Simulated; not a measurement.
# Computed properties of Cu

Cu:
```cif
data_Cu
_chemical_formula_sum 'Cu1'
_space_group_name_H-M_alt 'P 1'
_space_group_IT_number 1
_cell_length_a 2.51962
_cell_length_b 2.51962
_cell_length_c 2.51962
_cell_angle_alpha 60.000
_cell_angle_beta 60.000
_cell_angle_gamma 60.000
loop_
_space_group_symop_operation_xyz
  'x, y, z'
loop_
_atom_site_label
_atom_site_type_symbol
_atom_site_fract_x
_atom_site_fract_y
_atom_site_fract_z
_atom_site_occupancy
Cu1 Cu 0.00000 0.00000 0.00000 1
```

Space group Fm-3m (No. 225), fcc (Cu type); conventional cell a = 3.5633 Å, b = 3.5633 Å, c = 3.5633 Å, α = 90.00°, β = 90.00°, γ = 90.00°.

Method: PBEsol in a plane-wave PAW code. Structure relaxed to zero pressure with the same functional. Other levels are named where they apply.

Cell and energy:

```
Item                 Result
---------------  ----------
Volume per atom    11.31 Å³
Density          9.33 g/cm³
```

Electronic structure:

```
Item                                                                        Result
------------------------------------  --------------------------------------------
Electronic character                                             metallic (no gap)
Density of states at the Fermi level  0.30 states/eV per atom (mean over ±0.08 eV)
```

Measured values beside these (the calculation is for a static lattice, so differences also hold thermal and zero-point effects unless the basis says static lattice):

```tsv
quantity	measured	PBEsol	basis and source
a (Å)	3.595	3.563	static lattice; 0 K; as given in Gábor I. Csonka, John P. Perdew, Adrienn Ruzsinszky et al., Physical Review B (2009), arXiv:0903.4037
```

The cell was relaxed with PBEsol under the symmetry of its start. No spin polarisation was allowed.

Potentials: the earlier of the program's two PAW sets. The files were generated under PBE; for other functionals the program regenerates the frozen cores, and for LDA and PBEsol the local potential too.
